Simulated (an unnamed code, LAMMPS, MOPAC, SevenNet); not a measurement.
**Elastic constant C11 of zinc-blende GaAs: levels of theory against measurement**

Reference value: 119 GPa (measured, temperature not stated, not corrected to a static lattice; as tabulated in Bastos et al. (2018), arXiv:1801.07526).

```
level (code)                                     value (GPa)  cell (Å³/atom)
-----------------------------------------------  -----------  --------------
BOP GaAs.bop.table (LAMMPS)                              118           22.71
PM7 semi-empirical Hartree-Fock (MOPAC) (MOPAC)            ?           22.42
SevenNet-0 (SevenNet)                                      ?           23.78
LDA (unnamed code)                                             117           21.99
PBE (unnamed code)                                            99.4           23.70
PBEsol (unnamed code)                                            ?           22.65
PBE-D3(BJ) (unnamed code)                                      107           22.85
r²SCAN (unnamed code)                                          117           22.75
PBE0 (unnamed code)                                            119           22.87
r²SCAN0 (unnamed code)                                         129           22.41
r²SCANh (unnamed code)                                           ?           22.60
Hartree–Fock (unnamed code)                                    136           23.83
```

Task: Fill in the missing entries.

Result: 
- PM7 semi-empirical Hartree-Fock (MOPAC) (MOPAC), value (GPa): 156
- SevenNet-0 (SevenNet), value (GPa): 85.4
- PBEsol (unnamed code), value (GPa): 110
- r²SCANh (unnamed code), value (GPa): 122

Differences against the reference: BOP GaAs.bop.table -0.8 %, PM7 semi-empirical Hartree-Fock (MOPAC) +31 %, SevenNet-0 -28 %, LDA -1.7 %, PBE -16.5 %, PBEsol -7.6 %, PBE-D3(BJ) -10.1 %, r²SCAN -1.7 %, PBE0 0.0 %, r²SCAN0 +8.4 %, r²SCANh +2.5 %, Hartree–Fock +14.3 %.

Leaving aside BOP GaAs.bop.table, which can be fitted to such values or carry a doubt: The reference's temperature isn't stated, so close values are not ranked against it. Off by more than 25 % (a bound picked here): PM7 semi-empirical Hartree-Fock (MOPAC) (+31 %), SevenNet-0 (-28 %).

The reference has no zero-point or thermal correction, while the calculations are for a static lattice, so the differences are not the levels' errors alone. A static lattice is as a rule stiffer than a warm one, by over a tenth in soft solids.  PM7 semi-empirical Hartree-Fock (MOPAC): the method was fitted mainly to molecules. PM7 semi-empirical Hartree-Fock (MOPAC): the run uses a supercell at the zone centre in place of a k mesh. PBE-D3(BJ): the dispersion coefficients are held fixed in the derivatives. Each level is taken at its own relaxed cell. Cutoffs and k meshes differ between the levels. The unnamed code's density-functional and Hartree–Fock values are scalar-relativistic unless marked +SOC, with PAW data made under PBE.

Empirical potentials (BOP GaAs.bop.table) are fitted to chosen data, which need not cover the solid at hand: agreement can be built in, and what lay outside the fit can be far off. Machine-learned potentials (SevenNet-0) are trained on DFT data, which may include these solids.

Differences are worked out from the printed values.
